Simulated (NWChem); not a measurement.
# Cl2 (chlorine): MP2/def2-SVP

What is the vertical ionisation energy of Cl2 (chlorine) at MP2/def2-SVP? 

The results are computed with NWChem 7.3.0.

**Measured values to compare with.**

From NIST CCCBDB, for the gas: vertical ionisation energy 11.49 eV.

The results are compared with them further down.

## (1) Starting point

The species is Cl2 (2 atoms), meant as a singlet with charge 0. SMILES: `ClCl`. Geometry: relaxed at PBE0-D4/def2-TZVP.

Bond lengths: Cl1–Cl2 1.982 Å.

## (2) The energy at MP2/def2-SVP

Contents of cl2.nw:

```
start cl2
title "Cl2"
memory total 2200 mb

geometry units angstrom noautosym nocenter noautoz
Cl       0.845690      -0.281600       0.433600
Cl      -0.845690       0.281600      -0.433600
end

basis "ao basis" spherical bse
Cl library def2-SVP
end

scf
thresh 1e-08
maxiter 80
noprint "final vectors analysis"
end

mp2
freeze core 10
tight
end

task mp2 energy
```

Run with:

```sh
$ nwchem cl2.nw > cl2.out
```

The program printed:

```text
[...]
  functions       =    36
[...]
  wavefunction    = RHF
[...]
         Total SCF energy =   -918.658523283995
      One-electron energy =  -1423.039497853069
      Two-electron energy =    427.236836404796
 Nuclear repulsion energy =     77.144138164278
        Time for solution =      0.5s
[...]
          Total MP2 energy          -918.925393049742
[...]
```

Run time: 1.4 s. Hardware: 1 thread of Intel Xeon 6975P-C (Granite Rapids), shared host; peak memory 0.097 GiB.

## (3) The doublet cation

Contents of nw.xyz:

```xyz
2

Cl     0.845690    -0.281600     0.433600
Cl    -0.845690     0.281600    -0.433600
```

Contents of nw.nw:

```
echo
START nw
memory stack 880 mb heap 220 mb global 1100 mb
charge 1

GEOMETRY units angstrom noautosym nocenter noautoz
load format xyz nw.xyz
END

BASIS spherical bse
Cl library def2-SVP
END

SCF
doublet
uhf
thresh 1e-08
maxiter 80
print low
END

MP2
freeze core 10
tight
END

TASK mp2
```

Run with:

```sh
$ nwchem nw.nw > nw.out
```

The program printed:

```text
[...]
  functions       =    36
[...]
  wavefunction    = UHF
[...]
         Total SCF energy =   -918.243574671755
      One electron energy =  -1411.163536250295
      Two electron energy =    415.775823414262
 Nuclear repulsion energy =     77.144138164278
                       Sz =      0.5000
                 Sz(Sz+1) =      0.7500
                      S^2 =      0.7611
[...]
          Total MP2 energy          -918.514531939674
[...]
```

It took 1.5 s on 1 thread of Intel Xeon 6975P-C (Granite Rapids), shared host; peak memory 0.097 GiB.

## (4) Summary of results

Level: MP2/def2-SVP, 10 core orbitals frozen.

| quantity | value |
| --- | --- |
| singlet Cl2: total energy | -918.92539 Eh |
| singlet Cl2: correlation energy (10 core orbitals frozen) | -266.9 mEh |
| doublet cation: total energy | -918.51453 Eh |
| doublet cation: correlation energy (10 core orbitals frozen) | -271.0 mEh |
| doublet cation: ⟨S²⟩ of the reference determinant | 0.761 |
| vertical ionisation energy (to the doublet cation) | 11.180 eV |

What this shows: The vertical ionisation energy comes to 11.18 eV (258 kcal/mol). The measured vertical value is 11.49 eV (NIST CCCBDB): this level is 0.31 eV (2.7 %) too low.
